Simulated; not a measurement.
**CuCl: computed property card**

CuCl:
```xyz
2
Lattice="0.0000 2.6037 2.6037 2.6037 0.0000 2.6037 2.6037 2.6037 0.0000" Properties=species:S:1:pos:R:3 pbc="T T T"
Cu     0.0000     0.0000     0.0000
Cl     3.9056     3.9056     3.9056
```

Space group F-43m (No. 216), zinc blende; conventional cell a = b = c = 5.2075 Å, α = β = γ = 90.00°.

Method: the unnamed program at the LDA level (PAW). Geometry: relaxed at this level of theory. Other levels are named where they apply.

Cell and energy:

| Quantity | Result |
|---|---|
| Volume per atom | 17.65 Å³ |
| Density | 4.66 g/cm³ |
| Formation energy from the elements (no fitted shifts) | -0.40 eV/atom |

Electronic structure:

| Quantity | Result |
|---|---|
| Band gap | 0.64 eV (direct) |
| Valence-band maximum | at Γ |
| Conduction-band minimum | at Γ |
| Electron effective mass | 0.20 mₑ (isotropic) |
| Hole effective mass, band 1 of 3 at the edge | 1.2 along [100], 5.3 along [110], 2.5 along [111] (mₑ) |
| Hole effective mass, band 2 of 3 at the edge | 1.2 along [100], 1.2 along [110], 2.5 along [111] (mₑ) |
| Hole effective mass, band 3 of 3 at the edge | 0.34 along [100], 0.28 along [110], 0.26 along [111] (mₑ) |

Mechanics:

| Item | Result |
|---|---|
| Bulk modulus (Birch–Murnaghan fit) | 74.4 GPa |
| Pressure derivative B′ | 5.1 |
| Elastic constants (relaxed ions, GPa) | C11 = 83.7, C12 = 69.7, C44 = 18.2 |
| Mechanical stability | stable (all eigenvalues of C positive) |
| Hill bulk and shear moduli | 74.3 and 12.4 GPa |
| Young's modulus | 35.3 GPa |
| Poisson's ratio | 0.42 |
| Debye temperature from the elastic constants | 212 K |
| Piezoelectric stress constants (proper, relaxed ions, C/m²) | e14 = e25 = e36 = -0.41 |

Dielectric response:

| Property | Result |
|---|---|
| Electronic dielectric constant ε∞ (DFPT) | 5.61 |
| Static dielectric constant ε0 (ions relaxed, cell fixed) | 7.32 |
| Born charges (a third of the trace) | Cu +1.00, Cl -1.00 e |
| Largest static χ(2) component | 200 pm/V |

Phonons:

| Quantity | Result |
|---|---|
| Highest zone-centre frequency (without LO–TO term) | 190 cm⁻¹ |
| Zone-centre stability | no imaginary mode at Γ |
| Dynamical stability on the path | stable (no imaginary branch) |
| Zero-point energy | 29.6 meV/atom |
| Vibrational entropy at 300 K | 38.8 J/(K·mol of atoms) |

Measured values beside these (the calculation is for a static lattice, so differences also hold thermal and zero-point effects unless the basis says static lattice):

| quantity | measured | LDA | basis and source |
|---|---|---|---|
| gap (eV) | 3.39 | 0.64 | 0 K or low temperature; 2 K; as given in arXiv:1206.3780 |
| a (Å) | 5.409 | 5.207 | 0 K or low temperature; extrapolated to low temperature; as given in arXiv:1206.3780 |
| B₀ (GPa) | 38.1 | 74.4 | temperature not stated; as given in Abhijith M. Gopakumar, M. K. Gupta, R. Mittal et al., Physical Chemistry Chemical Physics (2017), arXiv:1612.07068 |
| ε∞ | 3.61 | 5.61 | room temperature; as given in Albert Feldman, Deane Horowitz, Journal of the Optical Society of America (1969), doi:10.1364/josa.59.001406 |
| ΔH_f (eV/atom) | -0.71 | -0.40 | room temperature; 298 K; as given in CRC Handbook of Chemistry and Physics, Standard Thermodynamic Properties of Chemical Substances |

Symmetry was held in the LDA relaxation. No spin polarisation was allowed. Signs of piezoelectric constants follow the polarity of the cell as given. The references are the lowest solids computed at this level, not always the standard phases (solids in place of the gases).

Potentials: the earlier of the program's two PAW sets. The files were generated under PBE; for other functionals the program regenerates the frozen cores, and for LDA and PBEsol the local potential too.
